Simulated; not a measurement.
**CH3F (singlet): correlated methods under varied settings**

Aim: run CH3F (singlet) at one geometry under a spread of methods and options, and see what each costs and gives.

Program: an electronic-structure code, Gaussian basis. Level of theory: the settings change from run to run. These are calculated values, not measurements.

15 further runs of the same task are left out: 3 for a known fault of the program, 4 that didn't finish, 8 set aside as unsound or not needed.

## (1) The geometry

The geometry is a PBE0/def2-TZVP stationary point (not a proven minimum).

5 atoms, charge 0, spin multiplicity 1.

Atoms are counted from 1 here; the program's logs count them from 0.

Bond lengths: C1–F2 1.376 Å, C1–H3 1.092 Å, C1–H4 1.092 Å, C1–H5 1.092 Å. Angles: F2–C1–H3 109.1°, F2–C1–H4 109.1°, F2–C1–H5 109.1°, H3–C1–H4 109.9°, H3–C1–H5 109.9°, H4–C1–H5 109.9°.

## (2) CCSD(T) on RHF/STO-3G

in.yaml

```yaml
crystal:
  periodic: [false, false, false]
  atoms:
    - {symbol: C, position_ang: [-0.736572, -0.007618, 0.003592]}
    - {symbol: F, position_ang: [0.639728, 0.006617, -0.003120]}
    - {symbol: H, position_ang: [-1.104340, 1.020951, 0.007133]}
    - {symbol: H, position_ang: [-1.083963, -0.528956, 0.898437]}
    - {symbol: H, position_ang: [-1.092714, -0.525930, -0.889569]}
basis:
  gaussian: {orbitals: STO-3G}
magnetization: {spin_polarized: false}
correlation: {method: ccsd_t, electrons: outside_noble_gas}
scf: {lower_state_search: off}
```

Launch:

```bash
$ dft run in.yaml --threads 1 --pin off --events-out ev --progress --plain --max-ram 2393MiB
```

The log of the run:

```text
Functional definition: HF
  name "HF"
  cite "Fock, Z. Phys. 61, 126 (1930) doi:10.1007/BF01340294"
  parent pbe
  exchange = exact_x
  correlation = 0
these checks for a lower state are left out or cut short: stability, starts, cluster_reference, orbital_swaps, neighbouring_geometries, increment
181 factors; integrals over basis functions are off by at most 1.5e-5 eV
mean field evaluation 1: about -3730.9050 eV, gradient 2.0e1 eV
mean field evaluation 2: about -3730.9998 eV, gradient 2.0e1 eV
mean field evaluation 4: about -3732.5367 eV, gradient 1.2e0 eV
mean field evaluation 8: about -3732.5427 eV, gradient 4.6e-6 eV
mean field -3732.54266884 eV, -137.1684130716 hartree, gradient 1.2e-6 eV, S^2 0.000000; 0 other end points of the search recorded, 0 dependent functions left out
2 core orbitals not correlated: weight in the atoms' cores, before any rotation towards them, 1.000 or more for the frozen orbitals, at most 0.000 for the correlated occupied ones
reference -3732.54266884 eV, -137.1684130716 hartree; 7, 7 occupied and 4, 4 virtual orbitals, 181 factors
second order -1.84475603 eV of doubles, -0.00000000 eV of singles
cycle   1  -2.29313487 eV  change   -4.5e-1 eV  update   5.1e-2
cycle   2  -2.52006971 eV  change   -2.3e-1 eV  update   1.9e-2
cycle   3  -2.53565529 eV  change   -1.6e-2 eV  update   3.6e-3
cycle   4  -2.53780180 eV  change   -2.1e-3 eV  update   1.2e-3
cycle   5  -2.53803896 eV  change   -2.4e-4 eV  update   2.9e-4
cycle   6  -2.53811271 eV  change   -7.4e-5 eV  update   6.3e-5
cycle   7  -2.53811932 eV  change   -6.6e-6 eV  update   1.6e-5
perturbative correction -0.02193089 eV, -0.0008059453 hartree
Total energy: -3735.10271905 eV, -137.2624931816 hartree
Checks for a lower state left out: stability, starts, cluster_reference, orbital_swaps, neighbouring_geometries, increment
```

Wall time 0.09 s (1 thread of Arm Neoverse V2, shared host).

From the report: correlation -2.5601 eV; T1 0.006; largest double amplitude 0.10.

## (3) CCSD on UHF/STO-3G

Edit in.yaml of step 2 so:

```diff
@@ -10,4 +10,3 @@
   gaussian: {orbitals: STO-3G}
-magnetization: {spin_polarized: false}
-correlation: {method: ccsd_t, electrons: outside_noble_gas}
-scf: {lower_state_search: off}
+magnetization: {spin_polarized: true, initial_magnetization: 0}
+correlation: {method: ccsd, electrons: all}
```

Same command.

The log of the run, cut to the lines that bear on the results:

```text
Functional definition: HF
  name "HF"
  cite "Fock, Z. Phys. 61, 126 (1930) doi:10.1007/BF01340294"
  parent pbe
[...]
181 factors; integrals over basis functions are off by at most 1.5e-5 eV
[...]
mean field -3732.54266884 eV, -137.1684130716 hartree, gradient 9.1e-7 eV, S^2 0.000000; 0 other end points of the search recorded, 0 dependent functions left out
reference -3732.54266884 eV, -137.1684130716 hartree; 9, 9 occupied and 4, 4 virtual orbitals, 181 factors
second order -1.85744145 eV of doubles, -0.00000000 eV of singles
cycle   1  -2.30446343 eV  change   -4.5e-1 eV  update   5.1e-2
[...]
cycle   7  -2.54914840 eV  change    5.4e-6 eV  update   1.6e-5
Total energy: -3735.09181724 eV, -137.2620925473 hartree
```

Wall time 0.18 s (1 thread of Arm Neoverse V2, shared host).

From the report: ⟨S²⟩ of the determinant 0.000 (pure singlet: 0.00); correlation -2.5491 eV; T1 0.005; largest double amplitude 0.10.

## (4) CCSD(T) on RHF/6-31G*

Edit in.yaml of step 3 so:

```diff
@@ -9,4 +9,4 @@
 basis:
-  gaussian: {orbitals: STO-3G}
-magnetization: {spin_polarized: true, initial_magnetization: 0}
-correlation: {method: ccsd, electrons: all}
+  gaussian: {orbitals: "6-31G*"}
+magnetization: {spin_polarized: false}
+correlation: {method: ccsd_t, electrons: valence}
```

Same command.

The log of the run, cut to the lines that bear on the results:

```text
Functional definition: HF
  name "HF"
  cite "Fock, Z. Phys. 61, 126 (1930) doi:10.1007/BF01340294"
  parent pbe
[...]
367 factors; integrals over basis functions are off by at most 8.0e-4 eV
[...]
mean field -3783.31482452 eV, -139.0342553783 hartree, gradient 5.2e-6 eV, S^2 0.000000; 0 other end points of the search recorded, 0 dependent functions left out
2 core orbitals not correlated: weight in the atoms' cores, before any rotation towards them, 1.000 or more for the frozen orbitals, at most 0.000 for the correlated occupied ones
reference -3783.31482452 eV, -139.0342553783 hartree; 7, 7 occupied and 27, 27 virtual orbitals, 367 factors
second order -8.20209131 eV of doubles, -0.00000000 eV of singles
cycle   1  -8.44036403 eV  change   -2.4e-1 eV  update   6.1e-2
[...]
cycle   8  -8.69802006 eV  change    5.5e-6 eV  update   5.9e-6
perturbative correction -0.16624576 eV, -0.0061094189 hartree
Total energy: -3792.17909034 eV, -139.3600111388 hartree
```

Run time: 0.24 s. Hardware: 1 thread of Arm Neoverse V2, shared host.

From the report: correlation -8.8643 eV; T1 0.010; largest double amplitude 0.04.

## (5) CASCI(2,2)/STO-3G

Edit in.yaml of step 4 so:

```diff
@@ -9,4 +9,3 @@
 basis:
-  gaussian: {orbitals: "6-31G*"}
-magnetization: {spin_polarized: false}
-correlation: {method: ccsd_t, electrons: valence}
+  gaussian: {orbitals: STO-3G}
+correlation: {active_space: {window: {electrons: 2, orbitals: 2}, fixed_orbitals: true}}
```

Launched as before.

The log of the run:

```text
Functional definition: HF
  name "HF"
  cite "Fock, Z. Phys. 61, 126 (1930) doi:10.1007/BF01340294"
  parent pbe
  exchange = exact_x
  correlation = 0
181 factors; integrals over basis functions are off by at most 1.5e-5 eV
mean field evaluation 1: about -3730.9050 eV, gradient 2.0e1 eV
mean field evaluation 2: about -3730.9998 eV, gradient 2.0e1 eV
mean field evaluation 4: about -3732.5367 eV, gradient 1.2e0 eV
mean field evaluation 8: about -3732.5427 eV, gradient 4.6e-6 eV
mean field -3732.54266884 eV, -137.1684130716 hartree, gradient 1.2e-6 eV, S^2 0.000000; 0 other end points of the search recorded, 0 dependent functions left out
reference -3732.54266884 eV, -137.1684130716 hartree; 9, 9 occupied and 4, 4 virtual orbitals, 181 factors
state -3732.55655561 eV, -137.1689234009 hartree
WARN: the results are in doubt because the space or a class takes a part of the degenerate orbitals at -11.3252 eV
Total energy: -3732.55655561 eV, -137.1689234009 hartree
In doubt: the space or a class takes a part of the degenerate orbitals at -11.3252 eV
```

Wall time 0.06 s (1 thread of Arm Neoverse V2, shared host).

From the report: 4 determinants; active occupations 2.00, 0.00. Mind the lines of doubt at the end of the log.

## (6) BCCD(T) on UHF/def2-SVP

Edit in.yaml of step 5 so:

```diff
@@ -9,3 +9,4 @@
 basis:
-  gaussian: {orbitals: STO-3G}
-correlation: {active_space: {window: {electrons: 2, orbitals: 2}, fixed_orbitals: true}}
+  gaussian: {orbitals: def2-SVP}
+magnetization: {spin_polarized: true, initial_magnetization: 0}
+correlation: {method: bccd_t, electrons: valence, diis_vectors: 1}
```

Launched as before.

The log of the run, cut to the lines that bear on the results:

```text
Functional definition: HF
  name "HF"
  cite "Fock, Z. Phys. 61, 126 (1930) doi:10.1007/BF01340294"
  parent pbe
[...]
434 factors; integrals over basis functions are off by at most 1.2e-3 eV
[...]
mean field -3780.46552627 eV, -138.9295455990 hartree, gradient 4.0e-6 eV, S^2 0.000000; 0 other end points of the search recorded, 0 dependent functions left out
2 core orbitals not correlated: weight in the atoms' cores, before any rotation towards them, 1.000 or more for the frozen orbitals, at most 0.000 for the correlated occupied ones
reference -3780.46552627 eV, -138.9295455990 hartree; 7, 7 occupied and 34, 34 virtual orbitals, 434 factors
second order -9.03146049 eV of doubles, -0.00000000 eV of singles
cycle   1  -9.36114424 eV  change   -3.3e-1 eV  update   5.7e-2
[...]
cycle  12  -9.60460978 eV  change   -9.7e-6 eV  update   4.6e-6
perturbative correction -0.18477791 eV, -0.0067904630 hartree
Total energy: -3790.25491396 eV, -139.2892989611 hartree
```

Run time: 1.3 s. Hardware: 1 thread of Arm Neoverse V2, shared host.

From the report: ⟨S²⟩ of the determinant 0.000 (pure singlet: 0.00); correlation -9.7894 eV; largest double amplitude 0.03.

## (7) CCSD on UHF/cc-pVDZ

Edit in.yaml of step 6 so:

```diff
@@ -9,4 +9,6 @@
 basis:
-  gaussian: {orbitals: def2-SVP}
+  gaussian: {orbitals: cc-pVDZ}
 magnetization: {spin_polarized: true, initial_magnetization: 0}
-correlation: {method: bccd_t, electrons: valence, diis_vectors: 1}
+correlation: {method: ccsd, electrons: outside_noble_gas, diis_vectors: 2}
+scf: {lower_state_search: off}
+output: {forces: true}
```

Launched as before.

The log of the run, cut to the lines that bear on the results:

```text
Functional definition: HF
  name "HF"
  cite "Fock, Z. Phys. 61, 126 (1930) doi:10.1007/BF01340294"
  parent pbe
[...]
386 factors; integrals over basis functions are off by at most 1.2e-3 eV
[...]
mean field -3783.60802594 eV, -139.0450303315 hartree, gradient 1.4e-6 eV, S^2 0.000000; 0 other end points of the search recorded, 0 dependent functions left out
2 core orbitals not correlated: weight in the atoms' cores, before any rotation towards them, 1.000 or more for the frozen orbitals, at most 0.000 for the correlated occupied ones
reference -3783.60802594 eV, -139.0450303315 hartree; 7, 7 occupied and 34, 34 virtual orbitals, 386 factors
second order -9.08304002 eV of doubles, -0.00000000 eV of singles
cycle   1  -9.41862992 eV  change   -3.4e-1 eV  update   5.8e-2
[...]
cycle  10  -9.67666079 eV  change    8.2e-6 eV  update   2.9e-6
[...]
Total energy: -3793.28468673 eV, -139.4006410565 hartree
Atom 0 at    -0.736572    -0.007618     0.003592 Å, force     0.255551     0.002626    -0.001246 eV/Å
Atom 1 at     0.639728     0.006617    -0.003120 Å, force     0.356367     0.003685    -0.001738 eV/Å
Atom 2 at    -1.104340     1.020951     0.007133 Å, force    -0.207918     0.379142     0.001659 eV/Å
Atom 3 at    -1.083963    -0.528956     0.898437 Å, force    -0.200385    -0.193285     0.330834 eV/Å
Atom 4 at    -1.092714    -0.525930    -0.889569 Å, force    -0.203616    -0.192168    -0.329509 eV/Å
Dipole moment:    -0.372840    -0.003856     0.001818 e Å
Checks for a lower state left out: starts, cluster_reference, orbital_swaps, neighbouring_geometries, increment
```

Run time: 1.9 s. Hardware: 1 thread of Arm Neoverse V2, shared host.

From the report: ⟨S²⟩ of the determinant 0.000 (pure singlet: 0.00); correlation -9.6767 eV; T1 0.009; largest double amplitude 0.03.

## (8) NEVPT4(SD)(6,4)/STO-3G

Edit in.yaml of step 7 so:

```diff
@@ -9,6 +9,3 @@
 basis:
-  gaussian: {orbitals: cc-pVDZ}
-magnetization: {spin_polarized: true, initial_magnetization: 0}
-correlation: {method: ccsd, electrons: outside_noble_gas, diis_vectors: 2}
-scf: {lower_state_search: off}
-output: {forces: true}
+  gaussian: {orbitals: STO-3G}
+correlation: {method: fic_nevpt4_sd, electrons: valence, active_space: {window: {electrons: 6, orbitals: 4}}}
```

Same command.

The log of the run:

```text
Functional definition: HF
  name "HF"
  cite "Fock, Z. Phys. 61, 126 (1930) doi:10.1007/BF01340294"
  parent pbe
  exchange = exact_x
  correlation = 0
181 factors; integrals over basis functions are off by at most 1.5e-5 eV
mean field evaluation 1: about -3730.9050 eV, gradient 2.0e1 eV
mean field evaluation 2: about -3730.9998 eV, gradient 2.0e1 eV
mean field evaluation 4: about -3732.5367 eV, gradient 1.2e0 eV
mean field evaluation 8: about -3732.5427 eV, gradient 4.6e-6 eV
mean field -3732.54266884 eV, -137.1684130716 hartree, gradient 1.2e-6 eV, S^2 0.000000; 0 other end points of the search recorded, 0 dependent functions left out
reference -3732.54266884 eV, -137.1684130716 hartree; 9, 9 occupied and 4, 4 virtual orbitals, 181 factors
state -3733.25077333 eV, -137.1944354317 hartree
state -3733.25077333 eV, -137.1944354317 hartree; corrected -3735.02285114 eV, -137.2595580901 hartree
Total energy: -3735.02285114 eV, -137.2595580901 hartree
```

Run time: 0.27 s. Hardware: 1 thread of Arm Neoverse V2, shared host.

From the report: 16 determinants; active occupations 2.00, 2.00, 1.97, 0.03.

## (9) BCCD on RHF/6-31G*

Edit in.yaml of step 8 so:

```diff
@@ -9,3 +9,5 @@
 basis:
-  gaussian: {orbitals: STO-3G}
-correlation: {method: fic_nevpt4_sd, electrons: valence, active_space: {window: {electrons: 6, orbitals: 4}}}
+  gaussian: {orbitals: "6-31G*"}
+magnetization: {spin_polarized: false}
+correlation: {method: bccd, electrons: outside_noble_gas}
+accuracy: high
```

The command is unchanged.

The log of the run, cut to the lines that bear on the results:

```text
Functional definition: HF
  name "HF"
  cite "Fock, Z. Phys. 61, 126 (1930) doi:10.1007/BF01340294"
  parent pbe
[...]
757 factors; integrals over basis functions are off by at most 3.2e-9 eV
[...]
mean field -3783.31485681 eV, -139.0342565650 hartree, gradient 1.1e-8 eV, S^2 0.000000; 0 other end points of the search recorded, 0 dependent functions left out
2 core orbitals not correlated: weight in the atoms' cores, before any rotation towards them, 1.000 or more for the frozen orbitals, at most 0.000 for the correlated occupied ones
reference -3783.31485681 eV, -139.0342565650 hartree; 7, 7 occupied and 27, 27 virtual orbitals, 757 factors
second order -8.20216518 eV of doubles, -0.00000000 eV of singles
cycle   1  -8.42791407 eV  change   -2.3e-1 eV  update   6.1e-2
[...]
cycle  19  -8.67815912 eV  change   -1.1e-9 eV  update  4.8e-10
Total energy: -3791.99301594 eV, -139.3531730305 hartree
```

Run time: 0.66 s. Hardware: 1 thread of Arm Neoverse V2, shared host.

From the report: correlation -8.6782 eV; largest double amplitude 0.04.

## (10) BCCD on RHF/6-31++G**

Edit in.yaml of step 9 so:

```diff
@@ -9,5 +9,6 @@
 basis:
-  gaussian: {orbitals: "6-31G*"}
+  gaussian: {orbitals: "6-31++G**"}
 magnetization: {spin_polarized: false}
-correlation: {method: bccd, electrons: outside_noble_gas}
-accuracy: high
+correlation: {method: bccd, electrons: valence}
+scf: {lower_state_search: off}
+output: {forces: true}
```

The command is unchanged.

The log of the run, cut to the lines that bear on the results:

```text
Functional definition: HF
  name "HF"
  cite "Fock, Z. Phys. 61, 126 (1930) doi:10.1007/BF01340294"
  parent pbe
[...]
493 factors; integrals over basis functions are off by at most 1.3e-3 eV
[...]
mean field -3783.71190942 eV, -139.0488479792 hartree, gradient 1.2e-6 eV, S^2 0.000000; 0 other end points of the search recorded, 0 dependent functions left out
2 core orbitals not correlated: weight in the atoms' cores, before any rotation towards them, 1.000 or more for the frozen orbitals, at most 0.000 for the correlated occupied ones
reference -3783.71190942 eV, -139.0488479792 hartree; 7, 7 occupied and 47, 47 virtual orbitals, 493 factors
second order -8.92449628 eV of doubles, -0.00000000 eV of singles
cycle   1  -9.11951001 eV  change   -2.0e-1 eV  update   7.0e-2
[...]
cycle   9  -9.39462319 eV  change   -1.7e-6 eV  update   3.9e-6
[...]
Total energy: -3793.10653261 eV, -139.3940940135 hartree
Atom 0 at    -0.736572    -0.007618     0.003592 Å, force    -0.988668    -0.010242     0.004822 eV/Å
Atom 1 at     0.639728     0.006617    -0.003120 Å, force     0.746070     0.007716    -0.003638 eV/Å
Atom 2 at    -1.104340     1.020951     0.007133 Å, force     0.081783    -0.088339    -0.000550 eV/Å
Atom 3 at    -1.083963    -0.528956     0.898437 Å, force     0.080029     0.045563    -0.077563 eV/Å
Atom 4 at    -1.092714    -0.525930    -0.889569 Å, force     0.080785     0.045302     0.076929 eV/Å
Dipole moment:    -0.424033    -0.004386     0.002068 e Å
Checks for a lower state left out: starts, cluster_reference, orbital_swaps, neighbouring_geometries, increment
```

Wall time 1.9 s (1 thread of Arm Neoverse V2, shared host).

From the report: correlation -9.3946 eV; largest double amplitude 0.03.

## (11) All runs side by side

Where basis and cores are those of an earlier RCCSDT(Q)/cc-pVDZ run (-3793.4873 eV), and the state is the same kind, the miss against it is given. † marks a result that the program doubts.

```
                  level         correlated  functions  energy (eV)  from RCCSDT(Q) (meV)    time
  CCSD(T) on RHF/STO-3G  outside noble gas         13   -3735.1027                        0.09 s
     CCSD on UHF/STO-3G                all         13   -3735.0918                        0.18 s
  CCSD(T) on RHF/6-31G*            valence         36   -3792.1791                        0.24 s
    CASCI(2,2)/STO-3G †                            13   -3732.5566                        0.06 s
BCCD(T) on UHF/def2-SVP            valence         43   -3790.2549                         1.3 s
    CCSD on UHF/cc-pVDZ  outside noble gas         43   -3793.2847                 202.6   1.9 s
 NEVPT4(SD)(6,4)/STO-3G            valence         13   -3735.0229                        0.27 s
     BCCD on RHF/6-31G*  outside noble gas         36   -3791.9930                        0.66 s
  BCCD on RHF/6-31++G**            valence         56   -3793.1065                         1.9 s
```

## (12) Results

| quantity | value |
| --- | --- |
| runs | 9 |
| quickest | CASCI(2,2)/STO-3G †, 0.06 s |
| slowest | CCSD on UHF/cc-pVDZ, 1.9 s |

What this shows: Total energies in different bases, with other cores or another treatment of relativity can't be set against each other. CCSD on UHF/cc-pVDZ took 31 times as long as CASCI(2,2)/STO-3G †; the jobs differ in more than the method.
